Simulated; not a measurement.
# AlF− (doublet): one geometry, many settings

What do other methods and options give for AlF− (doublet) at this geometry, and how long do they take?

Method: the settings change from run to run; program: unnamed code, Gaussian basis.

24 further runs of the same task are left out: 10 for a known fault of the program, 4 that didn't finish, 10 set aside as unsound or not needed. Runs told in other sessions of the task aren't counted.

### Step 1. What is computed

The geometry is a PBE0/def2-TZVPD stationary point (not a proven minimum).

2 atoms, charge -1, spin multiplicity 2.

Atoms are counted from 1 here; the program's logs count them from 0.

Bond lengths: Al1–F2 1.734 Å.

### Step 2. HF (UHF)/STO-3G

in.yaml

```yaml
crystal:
  periodic: [false, false, false]
  atoms:
    - {symbol: Al, position_ang: [0.000000, 0.000000, 0.000000]}
    - {symbol: F, position_ang: [0.000000, 0.000000, 1.734200]}
basis:
  gaussian: {orbitals: STO-3G, fitting: {mean_field: def2-universal-jkfit}}
total_charge: -1
magnetization: {spin_polarized: true, initial_magnetization: 1}
hamiltonian: {xc: hf}
accuracy: high
output: {forces: true, orbitals: {seedname: orbitals}}
```

Run with:

```
$ dft run in.yaml --threads 1 --pin off --events-out ev --progress --plain --max-ram 2393MiB
```

Standard output:

```text
Functional definition: HF
  name "HF"
  cite "Fock, Z. Phys. 61, 126 (1930) doi:10.1007/BF01340294"
  parent pbe
  exchange = exact_x
  correlation = 0
205 factors; integrals over basis functions are off by at most 7.0e-3 eV
mean field evaluation 1: about -9160.7576 eV, gradient 4.9e0 eV
mean field evaluation 2: about -9160.9919 eV, gradient 1.6e0 eV
mean field evaluation 4: about -9161.0385 eV, gradient 1.5e-1 eV
mean field evaluation 8: about -9161.0390 eV, gradient 2.7e-8 eV
mean field -9161.03899373 eV, -336.6619734444 hartree, gradient 2.7e-8 eV, S^2 0.752286; 0 other end points of the search recorded, 0 dependent functions left out
the calculation of the forces begins
reference -9161.03899373 eV, -336.6619734444 hartree; 12, 11 occupied and 2, 3 virtual orbitals, 205 factors
Total energy: -9161.03899373 eV, -336.6619734444 hartree
Atom 0 at     0.000000     0.000000     0.000000 Å, force     0.000000    -0.000000    -0.432177 eV/Å
Atom 1 at     0.000000     0.000000     1.734200 Å, force    -0.000000     0.000000     0.432177 eV/Å
Dipole moment:    -0.000000    -0.000000     0.185939 e Å
```

It took 0.06 s on 1 thread of Intel Xeon 6975P-C, shared host.

From the report: ⟨S²⟩ of the determinant 0.752 (pure doublet: 0.75).

### Step 3. HF (ROHF)/aug-cc-pVDZ

in.yaml

```yaml
crystal:
  periodic: [false, false, false]
  atoms:
    - {symbol: Al, position_ang: [0.000000, 0.000000, 0.000000]}
    - {symbol: F, position_ang: [0.000000, 0.000000, 1.734200]}
basis:
  gaussian: {orbitals: aug-cc-pVDZ}
total_charge: -1
magnetization: {spin_polarized: false, initial_magnetization: 1}
hamiltonian: {xc: hf}
output: {orbitals: {seedname: orbitals}}
```

The command is unchanged.

Standard output (excerpt; [...] marks lines left out):

```text
Functional definition: HF
  name "HF"
  cite "Fock, Z. Phys. 61, 126 (1930) doi:10.1007/BF01340294"
  parent pbe
[...]
482 factors; integrals over basis functions are off by at most 6.1e-4 eV
[...]
mean field -9290.58021758 eV, -341.4225256145 hartree, gradient 2.8e-5 eV, S^2 0.750000; 5 other end points of the search recorded, 0 dependent functions left out
reference -9290.58021758 eV, -341.4225256145 hartree; 12, 11 occupied and 38, 39 virtual orbitals, 482 factors
Total energy: -9290.58021758 eV, -341.4225256145 hartree
```

It took 0.72 s on 1 thread of Intel Xeon 6975P-C, shared host.

### Step 4. BCCD(T)/6-31G

in.yaml

```yaml
crystal:
  periodic: [false, false, false]
  atoms:
    - {symbol: Al, position_ang: [0.000000, 0.000000, 0.000000]}
    - {symbol: F, position_ang: [0.000000, 0.000000, 1.734200]}
basis:
  gaussian: {orbitals: 6-31G}
total_charge: -1
magnetization: {spin_polarized: false, initial_magnetization: 1}
hamiltonian: {xc: {name: PBE0}}
correlation: {method: bccd_t, electrons: all}
accuracy: high
output: {forces: true}
```

The command is unchanged.

Standard output (excerpt; [...] marks lines left out):

```text
Functional definition: PBE0
  name "PBE0"
  cite "Adamo & Barone, J. Chem. Phys. 110, 6158 (1999) doi:10.1063/1.478522"
  cite "Perdew, Burke & Ernzerhof, Phys. Rev. Lett. 77, 3865 (1996) doi:10.1103/PhysRevLett.77.3865"
  parent pbe
[...]
405 factors; integrals over basis functions are off by at most 3.6e-9 eV
[...]
mean field -9307.76227827 eV, -342.0539546984 hartree, gradient 1.3e-8 eV, S^2 0.750000; 2 other end points of the search recorded, 0 dependent functions left out
[...]
reference -9288.10785238 eV, -341.3316678693 hartree; 12, 11 occupied and 10, 11 virtual orbitals, 405 factors
second order -4.47763570 eV of doubles, -0.23171465 eV of singles
cycle   1  -4.37148454 eV  change    3.3e-1 eV  update   9.6e-2
[...]
cycle  20  -4.63680712 eV  change   -1.3e-9 eV  update   2.7e-9
perturbative correction -0.07598611 eV, -0.0027924379 hartree
[...]
Total energy: -9292.82064561 eV, -341.5048598261 hartree
Atom 0 at     0.000000     0.000000     0.000000 Å, force    -0.000000    -0.000000    -1.181715 eV/Å
Atom 1 at     0.000000     0.000000     1.734200 Å, force     0.000000     0.000000     1.181715 eV/Å
Dipole moment:     0.000000     0.000000     0.349756 e Å
```

Run time: 3.3 s. Hardware: 1 thread of Intel Xeon 6975P-C, shared host.

From the report: correlation -4.7128 eV; largest double amplitude 0.10.

### Step 5. BCCD on UHF/aug-cc-pVDZ

in.yaml

```yaml
crystal:
  periodic: [false, false, false]
  atoms:
    - {symbol: Al, position_ang: [0.000000, 0.000000, 0.000000]}
    - {symbol: F, position_ang: [0.000000, 0.000000, 1.734200]}
basis:
  gaussian: {orbitals: aug-cc-pVDZ}
total_charge: -1
magnetization: {spin_polarized: true, initial_magnetization: 1}
correlation: {method: bccd, electrons: outside_noble_gas}
```

Same command.

Standard output (excerpt; [...] marks lines left out):

```text
Functional definition: HF
  name "HF"
  cite "Fock, Z. Phys. 61, 126 (1930) doi:10.1007/BF01340294"
  parent pbe
[...]
482 factors; integrals over basis functions are off by at most 6.1e-4 eV
[...]
mean field -9290.63056602 eV, -341.4243758857 hartree, gradient 3.6e-6 eV, S^2 0.768131; 21 other end points of the search recorded, 0 dependent functions left out
determinant -9290.63056602 eV, -341.4243758857 hartree, with singles and doubles -9298.16000611 eV, -341.7010777055 hartree
determinant -9290.00734471 eV, -341.4014729248 hartree, with singles and doubles -9297.50203573 eV, -341.6768977399 hartree
determinant -9289.46923140 eV, -341.3816976257 hartree, with singles and doubles -9297.00566263 eV, -341.6586563650 hartree
determinant -9289.10175849 eV, -341.3681932450 hartree, with singles and doubles -9296.68034592 eV, -341.6467011962 hartree
determinant -9287.92882906 eV, -341.3250888835 hartree, with singles and doubles -9295.11069455 eV, -341.5890175726 hartree
determinant -9287.75799746 eV, -341.3188109383 hartree, with singles and doubles -9295.47198400 eV, -341.6022947149 hartree
determinant -9287.64300963 eV, -341.3145852135 hartree, with singles and doubles -9294.51714691 eV, -341.5672050988 hartree
determinant -9287.58892373 eV, -341.3125975933 hartree, with singles and doubles -9294.26830972 eV, -341.5580605008 hartree
6 core orbitals not correlated: weight in the atoms' cores, before any rotation towards them, 1.000 or more for the frozen orbitals, at most 0.000 for the correlated occupied ones
reference -9290.63056602 eV, -341.4243758857 hartree; 6, 5 occupied and 38, 39 virtual orbitals, 482 factors
second order -7.17153145 eV of doubles, -0.00000000 eV of singles
cycle   1  -7.50318788 eV  change    2.6e-2 eV  update   1.3e-2
[...]
cycle  10  -7.50145487 eV  change   -3.3e-6 eV  update   8.7e-6
Total energy: -9298.13202089 eV, -341.7000492675 hartree
```

Wall time 6 s (1 thread of Intel Xeon 6975P-C, shared host).

From the report: ⟨S²⟩ of the determinant 0.768 (pure doublet: 0.75); correlation -7.5015 eV; largest double amplitude 0.11.

### Step 6. MP2 on UHF/STO-3G

in.yaml

```yaml
crystal:
  periodic: [false, false, false]
  atoms:
    - {symbol: Al, position_ang: [0.000000, 0.000000, 0.000000]}
    - {symbol: F, position_ang: [0.000000, 0.000000, 1.734200]}
basis:
  gaussian: {orbitals: STO-3G, fitting: {mean_field: def2-universal-jkfit}}
total_charge: -1
magnetization: {spin_polarized: true, initial_magnetization: 1}
correlation: {method: mp2, electrons: all}
```

The command is unchanged.

Standard output:

```text
Functional definition: HF
  name "HF"
  cite "Fock, Z. Phys. 61, 126 (1930) doi:10.1007/BF01340294"
  parent pbe
  exchange = exact_x
  correlation = 0
205 factors; integrals over basis functions are off by at most 7.0e-3 eV
mean field evaluation 1: about -9160.7576 eV, gradient 4.9e0 eV
mean field evaluation 2: about -9160.9919 eV, gradient 1.6e0 eV
mean field evaluation 4: about -9161.0385 eV, gradient 1.5e-1 eV
mean field evaluation 8: about -9161.0390 eV, gradient 5.8e-2 eV
mean field -9161.03899368 eV, -336.6619734424 hartree, gradient 7.0e-7 eV, S^2 0.752286; 2 other end points of the search recorded, 0 dependent functions left out
reference -9161.03899368 eV, -336.6619734424 hartree; 12, 11 occupied and 2, 3 virtual orbitals, 205 factors
second order -0.83020728 eV of doubles, -0.00000000 eV of singles
Total energy: -9161.86920096 eV, -336.6924829971 hartree
```

It took 0.09 s on 1 thread of Intel Xeon 6975P-C, shared host.

From the report: ⟨S²⟩ of the determinant 0.752 (pure doublet: 0.75).

### Step 7. CCSD on UHF/6-31G*

in.yaml

```yaml
crystal:
  periodic: [false, false, false]
  atoms:
    - {symbol: Al, position_ang: [0.000000, 0.000000, 0.000000]}
    - {symbol: F, position_ang: [0.000000, 0.000000, 1.734200]}
basis:
  gaussian: {orbitals: "6-31G*"}
total_charge: -1
magnetization: {spin_polarized: true, initial_magnetization: 1}
correlation: {method: ccsd, electrons: outside_noble_gas}
accuracy: high
```

The command is unchanged.

Standard output (excerpt; [...] marks lines left out):

```text
Functional definition: HF
  name "HF"
  cite "Fock, Z. Phys. 61, 126 (1930) doi:10.1007/BF01340294"
  parent pbe
[...]
552 factors; integrals over basis functions are off by at most 3.4e-9 eV
[...]
mean field -9289.11766950 eV, -341.3687779640 hartree, gradient 1.8e-8 eV, S^2 0.762984; 5 other end points of the search recorded, 0 dependent functions left out
determinant -9289.11766950 eV, -341.3687779640 hartree, with singles and doubles -9295.39756304 eV, -341.5995597948 hartree
determinant -9286.91898364 eV, -341.2879777489 hartree, with singles and doubles -9293.47454665 eV, -341.5288902462 hartree
determinant -9285.80645753 eV, -341.2470931686 hartree, with singles and doubles -9292.56872223 eV, -341.4956018125 hartree
6 core orbitals not correlated: weight in the atoms' cores, before any rotation towards them, 1.000 or more for the frozen orbitals, at most 0.000 for the correlated occupied ones
reference -9289.11766950 eV, -341.3687779640 hartree; 6, 5 occupied and 22, 23 virtual orbitals, 552 factors
second order -5.95601035 eV of doubles, -0.00000000 eV of singles
cycle   1  -6.28033514 eV  change   -4.4e-4 eV  update   7.7e-4
[...]
cycle  17  -6.28047715 eV  change   5.1e-11 eV  update  2.9e-10
Total energy: -9295.39814665 eV, -341.5995812421 hartree
```

Run time: 1.1 s. Hardware: 1 thread of Intel Xeon 6975P-C, shared host.

From the report: ⟨S²⟩ of the determinant 0.763 (pure doublet: 0.75); correlation -6.2805 eV; T1 0.019; largest double amplitude 0.10.

### Step 8. HF (UHF)/STO-3G

in.yaml

```yaml
crystal:
  periodic: [false, false, false]
  atoms:
    - {symbol: Al, position_ang: [0.000000, 0.000000, 0.000000]}
    - {symbol: F, position_ang: [0.000000, 0.000000, 1.734200]}
basis:
  gaussian: {orbitals: STO-3G}
total_charge: -1
magnetization: {spin_polarized: true, initial_magnetization: 1}
hamiltonian: {xc: hf}
output: {orbitals: {seedname: orbitals}}
```

Launched as before.

Standard output:

```text
Functional definition: HF
  name "HF"
  cite "Fock, Z. Phys. 61, 126 (1930) doi:10.1007/BF01340294"
  parent pbe
  exchange = exact_x
  correlation = 0
162 factors; integrals over basis functions are off by at most 2.6e-5 eV
mean field evaluation 1: about -9160.7229 eV, gradient 4.9e0 eV
mean field evaluation 2: about -9160.7503 eV, gradient 4.9e0 eV
mean field evaluation 4: about -9161.0200 eV, gradient 7.3e-1 eV
mean field evaluation 8: about -9161.0309 eV, gradient 4.2e-6 eV
mean field -9161.03093315 eV, -336.6616772235 hartree, gradient 7.3e-6 eV, S^2 0.752286; 0 other end points of the search recorded, 0 dependent functions left out
reference -9161.03093315 eV, -336.6616772235 hartree; 12, 11 occupied and 2, 3 virtual orbitals, 162 factors
Total energy: -9161.03093315 eV, -336.6616772235 hartree
```

It took 0.06 s on 1 thread of Intel Xeon 6975P-C, shared host.

From the report: ⟨S²⟩ of the determinant 0.752 (pure doublet: 0.75).

### Step 9. BCCD(T) on UHF/6-31G

in.yaml

```yaml
crystal:
  periodic: [false, false, false]
  atoms:
    - {symbol: Al, position_ang: [0.000000, 0.000000, 0.000000]}
    - {symbol: F, position_ang: [0.000000, 0.000000, 1.734200]}
basis:
  gaussian: {orbitals: 6-31G, fitting: {mean_field: def2-universal-jkfit}, point_charges: [{charge: 0.50, position_ang: [2.694, -0.087, -0.643]}]}
total_charge: -1
magnetization: {spin_polarized: true, initial_magnetization: 1}
correlation: {method: bccd_t, electrons: outside_noble_gas}
scf: {omitted_lower_state_checks: [cluster_reference]}
```

Same command.

Standard output (excerpt; [...] marks lines left out):

```text
Functional definition: HF
  name "HF"
  cite "Fock, Z. Phys. 61, 126 (1930) doi:10.1007/BF01340294"
  parent pbe
[...]
205 factors; integrals over basis functions are off by at most 2.9e-3 eV
[...]
mean field -9291.30095690 eV, -341.4490122960 hartree, gradient 1.2e-6 eV, S^2 0.756493; 7 other end points of the search recorded, 0 dependent functions left out
6 core orbitals not correlated: weight in the atoms' cores, before any rotation towards them, 1.000 or more for the frozen orbitals, at most 0.000 for the correlated occupied ones
reference -9291.30095690 eV, -341.4490122960 hartree; 6, 5 occupied and 10, 11 virtual orbitals, 205 factors
second order -4.05365265 eV of doubles, -0.00000000 eV of singles
cycle   1  -4.02000903 eV  change    3.4e-2 eV  update   8.0e-2
[...]
cycle  11  -4.22751547 eV  change   -7.3e-7 eV  update   6.3e-6
perturbative correction -0.07847417 eV, -0.0028838725 hartree
Total energy: -9295.60694653 eV, -341.6072544964 hartree
Checks for a lower state left out: cluster_reference
```

Wall time 0.24 s (1 thread of Intel Xeon 6975P-C, shared host).

From the report: ⟨S²⟩ of the determinant 0.756 (pure doublet: 0.75); correlation -4.3060 eV; largest double amplitude 0.10.

### Step 10. CCSD(T) on UHF/cc-pVDZ

in.yaml

```yaml
crystal:
  periodic: [false, false, false]
  atoms:
    - {symbol: Al, position_ang: [0.000000, 0.000000, 0.000000]}
    - {symbol: F, position_ang: [0.000000, 0.000000, 1.734200]}
basis:
  gaussian: {orbitals: cc-pVDZ}
total_charge: -1
magnetization: {spin_polarized: true, initial_magnetization: 1}
correlation: {method: ccsd_t, electrons: valence}
accuracy: high
```

The command is unchanged.

Standard output (excerpt; [...] marks lines left out):

```text
Functional definition: HF
  name "HF"
  cite "Fock, Z. Phys. 61, 126 (1930) doi:10.1007/BF01340294"
  parent pbe
[...]
583 factors; integrals over basis functions are off by at most 2.7e-9 eV
[...]
mean field -9289.67595952 eV, -341.3892947437 hartree, gradient 2.0e-8 eV, S^2 0.772847; 5 other end points of the search recorded, 0 dependent functions left out
determinant -9289.67595952 eV, -341.3892947437 hartree, with singles and doubles -9296.50182312 eV, -341.6401406043 hartree
determinant -9287.30308461 eV, -341.3020931992 hartree, with singles and doubles -9294.39651631 eV, -341.5627720060 hartree
determinant -9286.41599336 eV, -341.2694931970 hartree, with singles and doubles -9293.64003355 eV, -341.5349717773 hartree
6 core orbitals not correlated: weight in the atoms' cores, before any rotation towards them, 1.000 or more for the frozen orbitals, at most 0.000 for the correlated occupied ones
reference -9289.67595952 eV, -341.3892947437 hartree; 6, 5 occupied and 20, 21 virtual orbitals, 583 factors
second order -6.41393537 eV of doubles, -0.00000000 eV of singles
cycle   1  -6.82667230 eV  change   -8.1e-4 eV  update   9.1e-4
[...]
cycle  16  -6.82684655 eV  change  -1.5e-10 eV  update  9.0e-10
perturbative correction -0.11337881 eV, -0.0041665944 hartree
Total energy: -9296.61618488 eV, -341.6443433216 hartree
```

Wall time 1.2 s (1 thread of Intel Xeon 6975P-C, shared host).

From the report: ⟨S²⟩ of the determinant 0.773 (pure doublet: 0.75); correlation -6.9402 eV; T1 0.019; largest double amplitude 0.11.

### Step 11. All runs side by side

Where basis and cores are those of an earlier UCCSDT(Q)/aug-cc-pVDZ run (-9298.3930 eV), and the records show the same count of frozen orbitals and kind of state, the miss against it is given; a blank cell means that this couldn't be shown.

```csv
level,correlated,functions,energy (eV),from UCCSDT(Q) (meV),time
HF (UHF)/STO-3G,,14,-9161.0390,,0.06 s
HF (ROHF)/aug-cc-pVDZ,,50,-9290.5802,7812.8,0.72 s
BCCD(T)/6-31G (on PBE0 orbitals),all,22,-9292.8206,,3.3 s
BCCD on UHF/aug-cc-pVDZ,outside noble gas,50,-9298.1320,261.0,6 s
MP2 on UHF/STO-3G,all,14,-9161.8692,,0.09 s
CCSD on UHF/6-31G*,outside noble gas,34,-9295.3981,,1.1 s
HF (UHF)/STO-3G,,14,-9161.0309,,0.06 s
BCCD(T) on UHF/6-31G (beside a point charge),outside noble gas,22,-9295.6069,,0.24 s
CCSD(T) on UHF/cc-pVDZ,valence,32,-9296.6162,,1.2 s
```

### Step 12. Results

| quantity | value |
| --- | --- |
| runs | 9 |
| quickest | HF (UHF)/STO-3G, 0.06 s |
| slowest | BCCD on UHF/aug-cc-pVDZ, 6 s |

In words: Total energies in different bases, with other cores or another treatment of relativity can't be set against each other. BCCD on UHF/aug-cc-pVDZ took 101 times as long as HF (UHF)/STO-3G; the jobs differ in more than the method. Hartree-Fock, CASSCF and CASCI lack dynamic correlation by design.

The anion's highest level is positive in at least one run, so there the basis alone may hold the extra electron.
